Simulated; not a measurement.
Chalcopyrite ZnGeP2, treated with r²SCAN+SOC (plane waves, PAW).

Settings: plane-wave cutoff 560 eV, 10×10×10 k mesh, Fermi–Dirac smearing 0.01 eV, PAW data made under PBE.

Cell (measured lattice):

Space group I-42d (No. 122); a = 5.460 Å, b = 5.460 Å, c = 10.710 Å, α = 90.00°, β = 90.00°, γ = 90.00°

| atom | site | symmetry | x | y | z |
|---|---|---|---|---|---|
| Zn | 4a | -4.. | 0.0000 | 0.0000 | 0.0000 |
| Ge | 4b | -4.. | 0.0000 | 0.0000 | 0.5000 |
| P | 8d | .2. | 0.2522 | 0.2500 | 0.1250 |
(The calculation used a cell of 8 atoms; values per cell refer to that cell.)

Q: Estimate the band gap and smallest direct gap on the k points sampled that the calculation returns.

A: 
* **band gap**: 1.39 eV (indirect)
* **smallest direct gap on the k points sampled**: 1.57 eV

Measured, for comparison: band gap 2.05 eV (temperature not stated, no zero-point or thermal correction, pseudodirect, our sources range from 1.80 to 2.20; as tabulated in Rashkeev et al. (1999), arXiv:cond-mat/9809378). Computed (rounded) less measured: band gap not scored (sources differ).

Note: cell and atoms aren't relaxed at this level (largest force component 0.14 eV/Å, pressure -0.3 GPa).

The computed numbers hold no vibrational or temperature effects.

The result took around 30 core-minutes (rough).
